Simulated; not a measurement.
**SiC, first-principles data**

SiC:
```
SiC
1.0
    3.07116     0.00000     0.00000
   -1.53558     2.65970     0.00000
    0.00000     0.00000     5.03621
Si C
2 2
Cartesian
  1.53558   0.88657   0.00317
  0.00000   1.77314   2.52127
  1.53558   0.88657   3.14547
  0.00000   1.77314   0.62737
```

Space group P6_3mc (No. 186), wurtzite; conventional cell a = b = 3.071 Å, c = 5.036 Å, α = β = 90.00°, γ = 120.00°.

Method: HSE06 in a plane-wave PAW code. The cell and atoms are relaxed at this level. Other levels are named where they apply.

### Cell and energy

Volume per atom: 10.28 Å³
Density: 3.24 g/cm³

### Electronic structure

- Band gap: 3.17 eV (indirect)
- Valence-band maximum: at Γ
- Conduction-band minimum: at K (2 equivalent valleys)
- Smallest direct gap on the standard path: 5.06 eV

### Mechanics

- Bulk modulus (Birch–Murnaghan fit): 233 GPa
- Pressure derivative B′: 3.8

### Charges

- Bader charges = Si +2.87, C -2.87 e

Measured values beside these (the calculation is for a static lattice, so differences also hold thermal and zero-point effects unless the basis says static lattice):

| quantity | measured | HSE06 | basis and source |
|---|---|---|---|
| gap (eV) | 3.33 | 3.17 | temperature not stated; as given in Daiki Deguchi, Kazunori Sato, Hiori Kino et al., Japanese Journal of Applied Physics (2016), arXiv:1512.06930 |
| a (Å) | 3.076 | 3.071 | room temperature; as given in Beate Paulus, Fa-Jian Shi, Hermann Stoll, Journal of Physics Condensed Matter (1997), arXiv:cond-mat/9701136 |
| c (Å) | 5.048 | 5.036 | room temperature; as given in Beate Paulus, Fa-Jian Shi, Hermann Stoll, Journal of Physics Condensed Matter (1997), arXiv:cond-mat/9701136 |

Symmetry was held in the HSE06 relaxation. The hybrid was solved on a coarse mesh, the path and, where they were found, the r²SCAN edge points; its band edges are the extreme levels among these.

Potentials: the later of the program's two PAW sets.
